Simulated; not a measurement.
We consider rock-salt EuTe, described by BLYP (plane waves, PAW).

Settings: plane-wave cutoff 520 eV, 14×14×14 k mesh, Fermi–Dirac smearing 0.05 eV, spin-polarised with parallel moments, scalar-relativistic PAW data made under PBE.

Energies at three volumes about the minimum:

| V (Å³/atom) | E − E_lowest (meV/atom) |
|---|---|
| 36.963 | 1.39 |
| 37.717 | 0.00 |
| 38.472 | 1.32 |

**Question.** Fit a parabola by hand: where is the minimum, and what is the bulk modulus?

**Answer.** Slopes: (0.00 − 1.39)/(37.717 − 36.963) = -1.844 and (1.32 − 0.00)/(38.472 − 37.717) = 1.748 meV/Å³. Curvature E″ = 2 × (1.748 − (-1.844))/(38.472 − 36.963) = 4.761 meV/Å⁶. From the middle of the first interval, the slope vanishes at V0 = 37.3400 − (-1.844)/4.761 = 37.727 Å³/atom. B = V0 E″ = 37.727 × 4.761 meV/Å³ × 0.1602 GPa per meV/Å³ = 28.8 GPa. The full Birch–Murnaghan fit to all volumes gives V0 = 37.714 Å³/atom and B0 = 28.9 GPa.

Measured, for comparison: equilibrium volume per atom 35.90 Å³/atom (temperature not stated, not corrected to a static lattice; as tabulated in Söllinger et al. (2010), arXiv:0907.3836). Computed (rounded) less measured: equilibrium volume per atom +5.0 %.

Note: the magnetic order was assumed, not searched for or taken from measurement; the 4f shell is treated without U or exact exchange, so its levels and filling can be wrong.
